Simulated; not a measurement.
# AlSiH4 (doublet): correlated methods under varied settings at distance Al1–H4 along a hydrogen transfer = 1.586 Å

What do other methods and options give for AlSiH4 (doublet) at this geometry, and how long do they take?

Computed with an electronic-structure code, Gaussian basis. Level: the settings change from run to run.

7 further runs of the same task are left out: 7 that didn't finish.

### 1 The geometry

The geometry derives from fragments relaxed apart (PBE0/def2-TZVP) and kept rigid, so it is no stationary point. A hydrogen atom is moved between rigid fragments.

6 atoms, charge 0, spin multiplicity 2.

Atoms are counted from 1 here; the program's logs count them from 0.

Bond lengths: Al1–H2 1.586 Å, Al1–H3 1.586 Å, Al1–H4 1.586 Å, Si5–H6 1.532 Å. Angles: H2–Al1–H3 120.0°, H2–Al1–H4 120.0°, H3–Al1–H4 120.0°.

### 2 HF/cc-pVDZ

in.yaml reads:

```yaml
crystal:
  periodic: [false, false, false]
  atoms:
    - {symbol: Al, position_ang: [-1.892212, 0.025233, 0.000000]}
    - {symbol: H, position_ang: [-2.685135, 1.398618, 0.000000]}
    - {symbol: H, position_ang: [-2.685136, -1.348151, 0.000000]}
    - {symbol: H, position_ang: [-0.306365, 0.025233, 0.000000]}
    - {symbol: Si, position_ang: [1.937788, 0.025233, 0.000000]}
    - {symbol: H, position_ang: [2.334222, -1.454280, 0.000000]}
basis:
  gaussian: {orbitals: cc-pVDZ}
magnetization: {spin_polarized: false, initial_magnetization: 1}
hamiltonian: {xc: hf}
accuracy: high
scf: {lower_state_search: light}
output: {orbitals: {seedname: orbitals}}
```

Run with:

```
dft run in.yaml --threads 1 --pin off --events-out ev --progress --plain --max-ram 2393MiB
```

What it wrote:

```text
Functional definition: HF
  name "HF"
  cite "Fock, Z. Phys. 61, 126 (1930) doi:10.1007/BF01340294"
  parent pbe
  exchange = exact_x
  correlation = 0
1194 factors; integrals over basis functions are off by at most 3.7e-9 eV
mean field evaluation 1: about -14504.3168 eV, gradient 1.0e1 eV
mean field evaluation 2: about -14504.3202 eV, gradient 1.0e1 eV
mean field evaluation 4: about -14505.2493 eV, gradient 5.0e-1 eV
mean field evaluation 8: about -14505.2520 eV, gradient 6.7e-4 eV
mean field evaluation 16: about -14504.8482 eV, gradient 2.0e0 eV
mean field evaluation 32: about -14504.5082 eV, gradient 8.3e-2 eV
mean field -14505.25195344 eV, -533.0581772760 hartree, gradient 1.8e-8 eV, S^2 0.750000; 3 other end points of the search recorded, 0 dependent functions left out
reference -14505.25195344 eV, -533.0581772760 hartree; 16, 15 occupied and 40, 41 virtual orbitals, 1194 factors
Total energy: -14505.25195344 eV, -533.0581772760 hartree
```

Wall time 1.6 s (1 thread of Arm Neoverse V1, shared host).

### 3 CCSD on ROHF/6-31G*

in.yaml, as its differences from that of step 2:

```diff
@@ -10,7 +10,5 @@
 basis:
-  gaussian: {orbitals: cc-pVDZ}
+  gaussian: {orbitals: "6-31G*"}
 magnetization: {spin_polarized: false, initial_magnetization: 1}
-hamiltonian: {xc: hf}
-accuracy: high
-scf: {lower_state_search: light}
-output: {orbitals: {seedname: orbitals}}
+correlation: {method: ccsd, electrons: valence}
+output: {forces: true}
```

Same command.

What it wrote (excerpt; [...] marks lines left out):

```text
Functional definition: HF
  name "HF"
  cite "Fock, Z. Phys. 61, 126 (1930) doi:10.1007/BF01340294"
  parent pbe
[...]
458 factors; integrals over basis functions are off by at most 9.8e-4 eV
[...]
mean field -14504.34307605 eV, -533.0247766481 hartree, gradient 2.9e-6 eV, S^2 0.750000; 8 other end points of the search recorded, 0 dependent functions left out
[...]
determinant -14504.34307605 eV, -533.0247766481 hartree, with singles and doubles -14508.47908227 eV, -533.1767720730 hartree
determinant -14503.58121587 eV, -532.9967788027 hartree, with singles and doubles -14507.81423765 eV, -533.1523394841 hartree
determinant -14501.12327765 eV, -532.9064512392 hartree, with singles and doubles -14505.66698574 eV, -533.0734294319 hartree
determinant -14500.99644278 eV, -532.9017901437 hartree, with singles and doubles -14505.29440039 eV, -533.0597371725 hartree
[...]
reference -14504.34307605 eV, -533.0247766481 hartree; 6, 5 occupied and 30, 31 virtual orbitals, 458 factors
second order -3.02573494 eV of doubles, -0.05338150 eV of singles
cycle   1  -4.13582022 eV  change    1.9e-4 eV  update   6.5e-4
[...]
cycle  12  -4.13573106 eV  change   -2.2e-7 eV  update   2.2e-7
[...]
Total energy: -14508.47880712 eV, -533.1767619614 hartree
Atom 0 at    -1.892212     0.025233     0.000000 Å, force    -0.338136    -0.060696     0.000000 eV/Å
Atom 1 at    -2.685135     1.398618     0.000000 Å, force     0.046076     0.140613    -0.000000 eV/Å
Atom 2 at    -2.685136    -1.348151     0.000000 Å, force     0.012851    -0.140769     0.000000 eV/Å
Atom 3 at    -0.306365     0.025233     0.000000 Å, force     0.384854    -0.162248     0.000000 eV/Å
Atom 4 at     1.937788     0.025233     0.000000 Å, force     0.194594     0.494154    -0.000000 eV/Å
Atom 5 at     2.334222    -1.454280     0.000000 Å, force    -0.300239    -0.271055    -0.000000 eV/Å
Dipole moment:    -0.345354    -0.063918    -0.000000 e Å
```

It took 4.5 s on 1 thread of Arm Neoverse V1, shared host.

From the report: correlation -4.1357 eV; T1 0.018; largest double amplitude 0.07.

### 4 CCSD(T) on UHF/cc-pVDZ

in.yaml, as its differences from that of step 3:

```diff
@@ -10,5 +10,5 @@
 basis:
-  gaussian: {orbitals: "6-31G*"}
-magnetization: {spin_polarized: false, initial_magnetization: 1}
-correlation: {method: ccsd, electrons: valence}
-output: {forces: true}
+  gaussian: {orbitals: cc-pVDZ}
+magnetization: {spin_polarized: true, initial_magnetization: 1}
+correlation: {method: ccsd_t, electrons: valence}
+accuracy: high
```

Launched as before.

What it wrote (excerpt; [...] marks lines left out):

```text
Functional definition: HF
  name "HF"
  cite "Fock, Z. Phys. 61, 126 (1930) doi:10.1007/BF01340294"
  parent pbe
[...]
1194 factors; integrals over basis functions are off by at most 3.7e-9 eV
[...]
mean field -14505.37028041 eV, -533.0625257118 hartree, gradient 2.9e-8 eV, S^2 0.779064; 15 other end points of the search recorded, 0 dependent functions left out
determinant -14505.37028041 eV, -533.0625257118 hartree, with singles and doubles -14510.63710775 eV, -533.2560780468 hartree
determinant -14504.62695266 eV, -533.0352089209 hartree, with singles and doubles -14509.98395668 eV, -533.2320751877 hartree
determinant -14502.65030398 eV, -532.9625684216 hartree, with singles and doubles -14507.88826528 eV, -533.1550599492 hartree
determinant -14502.58615972 eV, -532.9602111638 hartree, with singles and doubles -14507.90713035 eV, -533.1557532278 hartree
determinant -14502.55549810 eV, -532.9590843699 hartree, with singles and doubles -14507.71139497 eV, -533.1485600851 hartree
determinant -14502.15398547 eV, -532.9443290529 hartree, with singles and doubles -14507.47457685 eV, -533.1398571797 hartree
determinant -14502.14935637 eV, -532.9441589368 hartree, with singles and doubles -14507.79432234 eV, -533.1516076098 hartree
10 core orbitals not correlated: weight in the atoms' cores, before any rotation towards them, 1.000 or more for the frozen orbitals, at most 0.000 for the correlated occupied ones
reference -14505.37028041 eV, -533.0625257118 hartree; 6, 5 occupied and 40, 41 virtual orbitals, 1194 factors
second order -3.97785169 eV of doubles, -0.00000000 eV of singles
cycle   1  -5.26697390 eV  change   -1.5e-4 eV  update   2.2e-3
[...]
cycle  24  -5.26806739 eV  change  -3.7e-11 eV  update  8.9e-10
perturbative correction -0.09566536 eV, -0.0035156370 hartree
Total energy: -14510.73401315 eV, -533.2596392545 hartree
```

Run time: 15 s. Hardware: 1 thread of Arm Neoverse V1, shared host.

From the report: ⟨S²⟩ of the determinant 0.779 (pure doublet: 0.75); correlation -5.3637 eV; T1 0.020; largest double amplitude 0.07.

### 5 The runs in one table

Where basis and cores are those of an earlier UCCSDT(Q)/cc-pVDZ run (-14510.7666 eV), and the state is the same kind, the miss against it is given.

```tsv
level	correlated	functions	energy (eV)	from UCCSDT(Q) (meV)	time
HF/cc-pVDZ		56	-14505.2520	5514.6	1.6 s
CCSD on ROHF/6-31G*	valence	46	-14508.4788		4.5 s
CCSD(T) on UHF/cc-pVDZ	valence	56	-14510.7340	32.5	15 s
```

### 6 What came out

```
quantity                         value
    runs                             3
quickest             HF/cc-pVDZ, 1.6 s
 slowest  CCSD(T) on UHF/cc-pVDZ, 15 s
```

What this shows: Total energies in different bases, with other cores or another treatment of relativity can't be set against each other. CCSD(T) on UHF/cc-pVDZ took 9 times as long as HF/cc-pVDZ; the jobs differ in more than the method. Hartree-Fock, CASSCF and CASCI lack dynamic correlation by design.
